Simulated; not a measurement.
In DFT-LDA with PAW potentials, GePt in the orthorhombic phase (Pnma; Pt on 4c, Ge on 4c) relaxes to a = 5.705 Å, b = 3.689 Å, c = 6.022 Å. Against the elements it lies at -0.51 eV/atom, with no fitted shifts.

Electronic character: metallic (no gap).

An equation-of-state fit gives a bulk modulus of 1760 kbar. The highest mode at Γ lies at 257 cm^-1.

Measured, for comparison: ΔH_f (eV/atom) -0.47 [room temperature; 298 K; as given in Amanda Wang, Ryan Kingsbury, Matthew McDermott et al., Scientific Reports (2021), doi:10.1038/s41598-021-94550-5] against -0.51. The calculation is for a static lattice.

The cell was relaxed with LDA under the symmetry of its start; of distortions, only those at the zone centre were tested. No spin polarisation was allowed. As this level gives no gap, phonon frequencies hold no LO–TO term and depend on the k-mesh and smearing (Fermi–Dirac, 0.1 eV here). The references are the lowest solids computed at this level, not always the standard phases. Scalar-relativistic: spin–orbit coupling is off unless named, which matters more the heavier the elements.

Potentials: the later of the program's two PAW sets.
